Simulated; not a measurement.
**SiH3 (doublet): correlated methods under varied settings at distance H1–H2 along a hydrogen transfer = 0.745 Å**

What do other methods and options give for SiH3 (doublet) at this geometry, and how long do they take?

Computed with an electronic-structure code, Gaussian basis. Level: the settings change from run to run.

11 further runs of the same task are left out: 1 that didn't finish, 10 set aside as unsound or not needed.

### 1 The geometry

The geometry derives from fragments relaxed apart (PBE0/def2-TZVP) and kept rigid, so it is no stationary point. A hydrogen atom is moved between rigid fragments.

4 atoms, charge 0, spin multiplicity 2.

Atoms are counted from 1 here; the program's logs count them from 0.

Bond lengths: H1–H2 0.745 Å, Si3–H4 1.532 Å.

### 2 MRCISD+Q(relaxed)(1,2)/6-31G

File in.yaml:

```yaml
crystal:
  periodic: [false, false, false]
  atoms:
    - {symbol: H, position_ang: [-2.397428, 0.047936, 0.000000]}
    - {symbol: H, position_ang: [-1.652428, 0.047936, 0.000000]}
    - {symbol: Si, position_ang: [0.126572, 0.047936, 0.000000]}
    - {symbol: H, position_ang: [0.523007, -1.431577, 0.000000]}
basis:
  gaussian: {orbitals: 6-31G, fitting: {mean_field: def2-universal-jkfit}}
magnetization: {spin_polarized: false, initial_magnetization: 1}
correlation: {method: fic_mrcisd_q_relaxed, electrons: all, active_space: {window: {electrons: 1, orbitals: 2}}}
scf: {lower_state_search: off}
```

Command:

```console
$ dft run in.yaml --threads 1 --pin off --events-out ev --progress --plain --max-ram 2393MiB
```

The program printed, cut to the lines that bear on the results:

```text
Functional definition: HF
  name "HF"
  cite "Fock, Z. Phys. 61, 126 (1930) doi:10.1007/BF01340294"
  parent pbe
[...]
182 factors; integrals over basis functions are off by at most 9.3e-2 eV
[...]
mean field -7904.73265043 eV, -290.4935668829 hartree, gradient 1.6e-6 eV, S^2 0.750000; 0 other end points of the search recorded, 0 dependent functions left out
reference -7904.73265043 eV, -290.4935668829 hartree; 9, 8 occupied and 10, 11 virtual orbitals, 182 factors
state -7904.73265043 eV, -290.4935668829 hartree
contracted CI cycle   1: correlation 0.00000000 eV, 0.0000000000 hartree, residual 1.03e1 eV
contracted CI cycle   2: correlation -1.93034892 eV, -0.0709390145 hartree, residual 2.32e0 eV
contracted CI cycle   3: correlation -2.01439001 eV, -0.0740274673 hartree, residual 8.67e-1 eV
contracted CI cycle   4: correlation -2.02567491 eV, -0.0744421799 hartree, residual 2.72e-1 eV
contracted CI cycle   5: correlation -2.02729632 eV, -0.0745017655 hartree, residual 9.18e-2 eV
contracted CI cycle   6: correlation -2.02749865 eV, -0.0745092011 hartree, residual 3.57e-2 eV
contracted CI cycle   7: correlation -2.02752201 eV, -0.0745100596 hartree, residual 1.32e-2 eV
contracted CI cycle   8: correlation -2.02752479 eV, -0.0745101616 hartree, residual 3.53e-3 eV
contracted CI cycle   9: correlation -2.02752502 eV, -0.0745101702 hartree, residual 1.35e-3 eV
state -7904.73265043 eV, -290.4935668829 hartree; corrected -7906.88700510 eV, -290.5727379568 hartree
WARN: 1 active orbitals are nearly empty or full. The corrections depend on them more than the energy does, and are more stable in an active space without them
Total energy: -7906.88700510 eV, -290.5727379568 hartree
Checks for a lower state left out: stability, starts, cluster_reference, orbital_swaps, neighbouring_geometries, increment
```

Run time: 0.27 s. Hardware: 1 thread of Arm Neoverse V2, shared host.

From the report: 1 determinant; active occupations 1.00, 0.00. The report marks this result as in doubt.

### 3 CASSCF(1,4)/def2-SVP

File in.yaml:

```yaml
crystal:
  periodic: [false, false, false]
  atoms:
    - {symbol: H, position_ang: [-2.397428, 0.047936, 0.000000]}
    - {symbol: H, position_ang: [-1.652428, 0.047936, 0.000000]}
    - {symbol: Si, position_ang: [0.126572, 0.047936, 0.000000]}
    - {symbol: H, position_ang: [0.523007, -1.431577, 0.000000]}
basis:
  gaussian: {orbitals: def2-SVP}
magnetization: {spin_polarized: false, initial_magnetization: 1}
correlation: {active_space: {window: {electrons: 1, orbitals: 4}, states: [{multiplicity: 2, weights: [1, 1, 1]}], root: 1}}
accuracy: high
scf: {lower_state_search: off}
```

Launched as before.

The program printed, cut to the lines that bear on the results:

```text
Functional definition: HF
  name "HF"
  cite "Fock, Z. Phys. 61, 126 (1930) doi:10.1007/BF01340294"
  parent pbe
[...]
565 factors; integrals over basis functions are off by at most 3.8e-9 eV
[...]
mean field -7903.14091371 eV, -290.4350716375 hartree, gradient 1.4e-8 eV, S^2 0.750000; 0 other end points of the search recorded, 0 dependent functions left out
reference -7903.14091371 eV, -290.4350716375 hartree; 9, 8 occupied and 24, 25 virtual orbitals, 565 factors
state -7903.12582515 eV, -290.4345171430 hartree
state -7902.36474152 eV, -290.4065478356 hartree
state -7897.66826685 eV, -290.2339555750 hartree
Total energy: -7902.36474152 eV, -290.4065478356 hartree
Checks for a lower state left out: stability, starts, cluster_reference, orbital_swaps, neighbouring_geometries, increment
```

It took 0.21 s on 1 thread of Arm Neoverse V2, shared host.

From the report: 4 determinants; active occupations (of the averaged states) 0.33, 0.33, 0.33, 0.00.

### 4 CCSD/cc-pVDZ

File in.yaml:

```yaml
crystal:
  periodic: [false, false, false]
  atoms:
    - {symbol: H, position_ang: [-2.397428, 0.047936, 0.000000]}
    - {symbol: H, position_ang: [-1.652428, 0.047936, 0.000000]}
    - {symbol: Si, position_ang: [0.126572, 0.047936, 0.000000]}
    - {symbol: H, position_ang: [0.523007, -1.431577, 0.000000]}
basis:
  gaussian: {orbitals: cc-pVDZ}
magnetization: {spin_polarized: true, initial_magnetization: 1}
hamiltonian: {xc: {name: r2SCAN}}
correlation: {method: ccsd, electrons: valence}
```

The command is unchanged.

The program printed, cut to the lines that bear on the results:

```text
Functional definition: r2SCAN
  name "r2SCAN"
  cite "Furness, Kaplan, Ning, Perdew & Sun, J. Phys. Chem. Lett. 11, 8208 (2020) doi:10.1021/acs.jpclett.0c02405"
  cite "Furness, Kaplan, Ning, Perdew & Sun, J. Phys. Chem. Lett. 11, 9248 (2020) doi:10.1021/acs.jpclett.0c03077"
  parent r2scan
[...]
313 factors; integrals over basis functions are off by at most 1.3e-3 eV
[...]
mean field -7921.49166808 eV, -291.1094494221 hartree, gradient 2.5e-6 eV, S^2 0.759887; 8 other end points of the search recorded, 0 dependent functions left out
5 core orbitals not correlated: weight in the atoms' cores, before any rotation towards them, 1.000 or more for the frozen orbitals, at most 0.000 for the correlated occupied ones
reference -7905.62366266 eV, -290.5263109787 hartree; 4, 3 occupied and 24, 25 virtual orbitals, 313 factors
second order -2.81002229 eV of doubles, -0.13436895 eV of singles
cycle   1  -3.47534987 eV  change   -5.3e-1 eV  update   6.0e-2
[...]
cycle  13  -3.70861591 eV  change    6.1e-6 eV  update   3.1e-6
Total energy: -7909.33227857 eV, -290.6626000996 hartree
```

It took 4.8 s on 1 thread of Arm Neoverse V2, shared host.

From the report: ⟨S²⟩ of the determinant 0.760 (pure doublet: 0.75); correlation -3.7086 eV; T1 0.019; largest double amplitude 0.08. The orbitals are Kohn-Sham ones, so correlation energy and T1 don't compare with those on Hartree-Fock orbitals.

### 5 CCSDTQ on UHF/STO-3G

in.yaml, as its differences from that of step 4:

```diff
@@ -8,5 +8,6 @@
 basis:
-  gaussian: {orbitals: cc-pVDZ}
+  gaussian: {orbitals: STO-3G, fitting: {mean_field: def2-universal-jkfit}}
 magnetization: {spin_polarized: true, initial_magnetization: 1}
-hamiltonian: {xc: {name: r2SCAN}}
-correlation: {method: ccsd, electrons: valence}
+correlation: {method: ccsdtq, electrons: outside_noble_gas, diis_vectors: 12}
+accuracy: high
+output: {forces: true}
```

Same command.

The program printed, cut to the lines that bear on the results:

```text
Functional definition: HF
  name "HF"
  cite "Fock, Z. Phys. 61, 126 (1930) doi:10.1007/BF01340294"
  parent pbe
[...]
182 factors; integrals over basis functions are off by at most 7.5e-3 eV
[...]
mean field -7813.78670684 eV, -287.1513651016 hartree, gradient 2.9e-8 eV, S^2 0.755966; 9 other end points of the search recorded, 0 dependent functions left out
determinant -7813.78670684 eV, -287.1513651016 hartree, with singles and doubles -7815.29439629 eV, -287.2067716670 hartree
determinant -7813.45398477 eV, -287.1391377911 hartree, with singles and doubles -7814.93767008 eV, -287.1936622206 hartree
determinant -7813.78670684 eV, -287.1513651016 hartree, with singles and doubles -7815.29476222 eV, -287.2067851145 hartree
determinant -7813.45398477 eV, -287.1391377911 hartree, with singles and doubles -7814.93790221 eV, -287.1936707509 hartree
5 core orbitals not correlated: weight in the atoms' cores, before any rotation towards them, 1.000 or more for the frozen orbitals, at most 0.000 for the correlated occupied ones
reference -7813.78670684 eV, -287.1513651016 hartree; 4, 3 occupied and 3, 4 virtual orbitals, 182 factors
second order -0.95556345 eV of doubles, -0.00000000 eV of singles
cycle   1  -1.28654398 eV  change   -3.3e-1 eV  update   5.4e-2
[...]
cycle  24  -1.51342348 eV  change  -2.5e-10 eV  update  5.6e-10
[...]
Total energy: -7815.30013033 eV, -287.2069823888 hartree
Atom 0 at    -2.397428     0.047936     0.000000 Å, force    -0.613607    -0.289518     0.000000 eV/Å
Atom 1 at    -1.652428     0.047936     0.000000 Å, force    -1.376255     0.198915    -0.000000 eV/Å
Atom 2 at     0.126572     0.047936     0.000000 Å, force     2.387891    -0.444205    -0.000000 eV/Å
Atom 3 at     0.523007    -1.431577     0.000000 Å, force    -0.398029     0.534808     0.000000 eV/Å
Dipole moment:    -0.071781     0.034803     0.000000 e Å
```

It took 33 s on 1 thread of Arm Neoverse V2, shared host.

From the report: ⟨S²⟩ of the determinant 0.756 (pure doublet: 0.75); correlation -1.5134 eV; T1 0.008; largest double amplitude 0.10.

### 6 All runs side by side

 † marks a result that the program doubts.

| level | correlated | functions | energy (eV) | time |
| --- | --- | --- | --- | --- |
| MRCISD+Q(relaxed)(1,2)/6-31G † | all | 19 | -7906.8870 | 0.27 s |
| CASSCF(1,4)/def2-SVP (excited root 1 of an average) |  | 33 | -7902.3647 | 0.21 s |
| CCSD/cc-pVDZ (on r2SCAN orbitals) | valence | 33 | -7909.3323 | 4.8 s |
| CCSDTQ on UHF/STO-3G | outside noble gas | 12 | -7815.3001 | 33 s |

### 7 Results

| quantity | value |
| --- | --- |
| runs | 4 |
| quickest | CASSCF(1,4)/def2-SVP (excited root 1 of an average), 0.21 s |
| slowest | CCSDTQ on UHF/STO-3G, 33 s |

**Reading.** Total energies in different bases, with other cores or another treatment of relativity can't be set against each other. CCSDTQ on UHF/STO-3G took 157 times as long as CASSCF(1,4)/def2-SVP (excited root 1 of an average); the jobs differ in more than the method.
